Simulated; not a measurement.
# SiClO (quartet): inputs that go wrong at a displaced geometry (v1)

4 inputs are run for SiClO (quartet) as typed; the log has to tell whether the result can be used and what must change.

Computed with an electronic-structure code, Gaussian basis. Level: the settings change from run to run.

31 further runs of the same task are left out: 6 for a known fault of the program, 11 that didn't finish, 14 set aside as unsound or not needed. Runs told in other sessions of the task aren't counted.

## 1. The system

The geometry is a PBE0/def2-TZVP stationary point (not a proven minimum) with its atoms shifted at random (size 0.040 Å).

3 atoms, charge 0, spin multiplicity 4.

Atoms are counted from 1 here; the program's logs count them from 0.

Bond lengths: Cl1–Si2 2.052 Å, Si2–O3 1.718 Å. Angles: Cl1–Si2–O3 120.4°.

## 2. Attempt 1

File in.yaml:

```yaml
crystal:
  periodic: [false, false, false]
  atoms:
    - {symbol: Cl, position_ang: [-0.009186, -0.185576, 1.332669]}
    - {symbol: Si, position_ang: [-0.010020, 0.540304, -0.586198]}
    - {symbol: O, position_ang: [0.037944, -0.537237, -1.924038]}
basis:
  gaussian: {orbitals: STO-3G}
magnetization: {spin_polarized: false, initial_magnetization: 3}
correlation: {active_space: {window: {electrons: 5, orbitals: 5}, states: [{multiplicity: 4, weights: [1, 1]}], root: 2}}
scf: {lower_state_search: off}
```

On the command line:

```bash
dft run in.yaml --threads 1 --pin off --events-out ev --progress --plain --max-ram 2393MiB
```

The program printed:

```text
Error: the active space averages no state 2, counted from zero
```

Run time: 0.03 s. Hardware: 1 thread of Arm Neoverse V1, shared host.

Diagnosis: The run was refused. The root asked for lies beyond the states averaged. Fix: average more states or name a lower root.

## 3. Attempt 2

File in.yaml:

```yaml
crystal:
  periodic: [false, false, false]
  atoms:
    - {symbol: Cl, position_ang: [-0.009186, -0.185576, 1.332669]}
    - {symbol: Si, position_ang: [-0.010020, 0.540304, -0.586198]}
    - {symbol: O, position_ang: [0.037944, -0.537237, -1.924038]}
basis:
  gaussian: {orbitals: "6-31G*"}
magnetization: {spin_polarized: true, initial_magnetization: 4}
correlation: {method: bccd, electrons: valence, diis_vectors: 12}
scf: {lower_state_search: off}
output: {forces: true}
```

The command is unchanged.

The program printed:

```text
Error: a molecule whose nuclei and cores have a total charge of 39 cannot have a net charge of 0 together with 4 unpaired electrons
```

Run time: 0.03 s. Hardware: 1 thread of Arm Neoverse V1, shared host.

**Diagnosis.** The run was refused. The number of unpaired electrons doesn't fit the electron count. To mend it, make charge and initial_magnetization agree.

## 4. Attempt 3

File in.yaml:

```yaml
crystal:
  periodic: [false, false, false]
  atoms:
    - {symbol: Cl, position_ang: [-0.009186, -0.185576, 1.332669]}
    - {symbol: Si, position_ang: [-0.010020, 0.540304, -0.586198]}
    - {symbol: O, position_ang: [0.037944, -0.537237, -1.924038]}
basis:
  gaussian: {orbitals: STO-3G}
magnetization: {spin_polarized: false, initial_magnetization: 3}
correlation: {method: sc_nevpt2, electrons: outside_noble_gas, active_space: {window: {electrons: 3, orbitals: 1}}}
scf: {lower_state_search: light}
```

Same command.

The program printed:

```text
Functional definition: HF
  name "HF"
  cite "Fock, Z. Phys. 61, 126 (1930) doi:10.1007/BF01340294"
  parent pbe
  exchange = exact_x
  correlation = 0
258 factors; integrals over basis functions are off by at most 1.5e-5 eV
mean field evaluation 1: about -22147.9228 eV, gradient 1.1e1 eV
mean field evaluation 2: about -22147.9660 eV, gradient 1.1e1 eV
mean field evaluation 4: about -22148.8232 eV, gradient 1.9e0 eV
mean field evaluation 8: about -22148.8794 eV, gradient 7.2e-4 eV
mean field evaluation 16: about -22148.9647 eV, gradient 8.4e-2 eV
mean field evaluation 32: about -22148.8788 eV, gradient 2.9e-6 eV
mean field evaluation 64: about -22148.9606 eV, gradient 6.1e-1 eV
mean field -22148.96815062 eV, -813.9595664256 hartree, gradient 1.7e-6 eV, S^2 3.750000; 7 other end points of the search recorded, 0 dependent functions left out
reference -22148.96815062 eV, -813.9595664256 hartree; 21, 18 occupied and 2, 5 virtual orbitals, 258 factors
Error: 3 electrons in 1 orbitals form no window around the highest filled level of the reference
```

It took 0.42 s on 1 thread of Arm Neoverse V1, shared host.

**Diagnosis.** The run stopped with an error. The active window can't be built from these electrons and orbitals. Cure: choose counts that fit the spin, the electrons and the basis.

## 5. Attempt 4

File in.yaml:

```yaml
crystal:
  periodic: [false, false, false]
  atoms:
    - {symbol: Cl, position_ang: [0.289980, 0.840304, -0.286198]}
    - {symbol: Si, position_ang: [-0.010020, 0.540304, -0.586198]}
    - {symbol: O, position_ang: [0.037944, -0.537237, -1.924038]}
basis:
  gaussian: {orbitals: cc-pVDZ, fitting: {mean_field: def2-universal-jkfit}, point_charges: [{charge: 0.50, position_ang: [4.421, -0.005, -0.325]}]}
magnetization: {spin_polarized: false, initial_magnetization: 3}
correlation: {method: mp2, electrons: outside_noble_gas}
output: {forces: true}
```

The command is unchanged.

The program printed:

```text
Functional definition: HF
  name "HF"
  cite "Fock, Z. Phys. 61, 126 (1930) doi:10.1007/BF01340294"
  parent pbe
  exchange = exact_x
  correlation = 0
333 factors; integrals over basis functions are off by at most 8.8e-2 eV
mean field evaluation 1: about -21783.4213 eV, gradient 2.4e1 eV
mean field evaluation 2: about -21785.4574 eV, gradient 1.4e1 eV
mean field evaluation 4: about -21786.2760 eV, gradient 1.6e0 eV
mean field evaluation 8: about -21786.4277 eV, gradient 2.1e-2 eV
mean field evaluation 16: about -21786.4230 eV, gradient 8.1e-1 eV
mean field evaluation 32: about -21786.0642 eV, gradient 6.6e0 eV
mean field evaluation 64: about -21786.3019 eV, gradient 9.1e-1 eV
mean field evaluation 96: about -21786.4277 eV, gradient 1.7e-5 eV
mean field -21786.42767155 eV, -800.6364495586 hartree, gradient 1.8e-6 eV, S^2 3.750000; 13 other end points of the search recorded, 0 dependent functions left out
mean field evaluation 128: about -21786.4615 eV, gradient 2.5e0 eV
11 core orbitals not correlated: weight in the atoms' cores, before any rotation towards them, 0.993 or more for the frozen orbitals, at most 0.008 for the correlated occupied ones
reference -21786.42767155 eV, -800.6364495586 hartree; 10, 7 occupied and 29, 32 virtual orbitals, 333 factors
second order -8.23119405 eV of doubles, -0.11382163 eV of singles
the calculation of the forces begins
Total energy: -21794.77268724 eV, -800.9431232285 hartree
Atom 0 at     0.289980     0.840304    -0.286198 Å, force  2028.381078  2022.346371  2020.686517 eV/Å
Atom 1 at    -0.010020     0.540304    -0.586198 Å, force -2030.210395 -2022.142264 -2020.010089 eV/Å
Atom 2 at     0.037944    -0.537237    -1.924038 Å, force     1.747804    -0.179563    -0.681864 eV/Å
Dipole moment:     0.366129     0.375515     0.323560 e Å
```

Wall time 5.5 s (1 thread of Arm Neoverse V1, shared host).

**Diagnosis.** The run converged, which proves nothing about the input. One atom lies on top of another. The shortest distance is 0.52 Å, against 1.72 Å in the geometry of step 1. Its energy belongs to another geometry. Cure: restore its position.

## 6. How the runs ended

```csv
attempt,level,ended,cause,time
1,"CASSCF(5,5)/STO-3G",refused,the root asked for lies beyond the states averaged,0.03 s
2,BCCD on UHF/6-31G*,refused,the number of unpaired electrons doesn't fit the electron count,0.03 s
3,"NEVPT2(3,1)/STO-3G",stopped by an error,the active window can't be built from these electrons and orbitals,0.42 s
4,MP2 on ROHF/cc-pVDZ,converged,one atom lies on top of another,5.5 s
```

2 refused, 1 stopped by an error, 1 converged. The input that converges on a wrong geometry or spin is the dangerous one: no error points at it, so geometry and ⟨S²⟩ have to be checked.
